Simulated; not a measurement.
In the unnamed program at the PBEsol level (PAW), InAs in the zinc blende structure (F-43m) relaxes to a = 6.087 Å. In has 4 nearest neighbours from 2.64 Å (tetrahedral); As has 4 nearest neighbours from 2.64 Å (tetrahedral). Against the elements it lies at -0.20 eV/atom, with no fitted shifts.

Electronic character: no gap, with almost no states at the Fermi level (zero-gap or semimetallic). HSE06 on the same cell gives 0.42 eV (a hybrid on a coarse mesh can open a false gap in a semimetal). Gap from PBEsol with spin–orbit coupling: none (metallic).

An equation-of-state fit gives a bulk modulus of 55.6 GPa. The relaxed-ion elastic constants in GPa are C11 = 78.7, C12 = 44.1, C44 = 35.6. The elastic constants imply a Debye temperature near 238 K. The phonon dispersion is stable (no imaginary branch). The highest mode at Γ lies at 6.27 THz.

Measured, for comparison: gap (eV) 0.44 [E0, Γ; static lattice; as given in arXiv:2302.06325] against 0.00 (0.00 with spin–orbit coupling); a (Å) 6.047 [static lattice; 0 K; as given in Daniel Mejia-Rodriguez, S. B. Trickey, Physical review. B. (2018), arXiv:1807.09216] against 6.087; B₀ (GPa) 58.6 [static lattice; 0 K; as given in Daniel Mejia-Rodriguez, S. B. Trickey, Physical review. B. (2018), arXiv:1807.09216] against 55.6. The calculation is for a static lattice.

Symmetry was held in the PBEsol relaxation. As this level gives no gap, shear constants depend on the k-mesh and smearing (Fermi–Dirac, 0.1 eV here). As this level gives no gap, phonon frequencies hold no LO–TO term and depend on the k-mesh and smearing (Fermi–Dirac, 0.1 eV here). The references are the lowest solids computed at this level, not always the standard phases. Scalar-relativistic: spin–orbit coupling is off unless named, which matters more the heavier the elements.

Potentials: the earlier of the program's two PAW sets. The files were generated under PBE; for other functionals the program regenerates the frozen cores, and for LDA and PBEsol the local potential too.
